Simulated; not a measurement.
## Property card for Cr

Cr:
```
CELL_PARAMETERS angstrom
      2.86579     0.00000     0.00000
      0.00000     2.86579     0.00000
      0.00000     0.00000     2.86579
ATOMIC_POSITIONS crystal
  Cr 0.00000 0.00000 0.00000
  Cr 0.50000 0.50000 0.50000
```
The run started spin-polarised and ended antiferromagnetic, with opposite moments on the two atoms.

Space group Im-3m (No. 229), bcc (W type); conventional cell a = b = c = 2.866 Å, α = β = γ = 90.00°.

Method: PBE (plane waves, PAW). The cell and atoms are relaxed at this level. Other levels are named where they apply.

Cell and energy:

- Volume per atom = 11.77 Å³
- Density = 7.34 g/cm³

Electronic structure:

* **Electronic character**: metallic (no gap)
* **Density of states at the Fermi level**: 0.31 states/eV per atom (mean over ±0.08 eV)

Magnetism:

- Magnetic order = antiferromagnetic
- Net moment = 0.00 μB per atom

Mechanics:

- Bulk modulus (Birch–Murnaghan fit): 181 GPa
- Pressure derivative B′: 6.3

Measured values beside these (the calculation is for a static lattice, so differences also hold thermal and zero-point effects unless the basis says static lattice):

| quantity | measured | PBE | basis and source |
|---|---|---|---|
| a (Å) | 2.877 | 2.866 | static lattice; 0 K; corrected for temperature and zero-point phonon effects; as given in H. Levämäki, M. P. J. Punkkinen, K. Kokko et al., Physical Review B (2014), arXiv:1402.3671 |
| B₀ (GPa) | 194 | 181 | static lattice; 0 K; corrected for temperature and zero-point phonon effects; sources disagree; as given in H. Levämäki, M. P. J. Punkkinen, K. Kokko et al., Physical Review B (2014), arXiv:1402.3671 |

The cell was relaxed with PBE under the symmetry of its start, as lowered by the spin order. The final state is antiferromagnetic, chosen from 4 collinear starts compared on coarse meshes (ties went to the first, and starts can fall back to one state), not a proven ground state. Textbook magnetic order: a spin-density-wave antiferromagnet. Point labels and valley counts follow the cell and symmetry of the run, lower than the named group.

Potentials: the later of the program's two PAW sets.
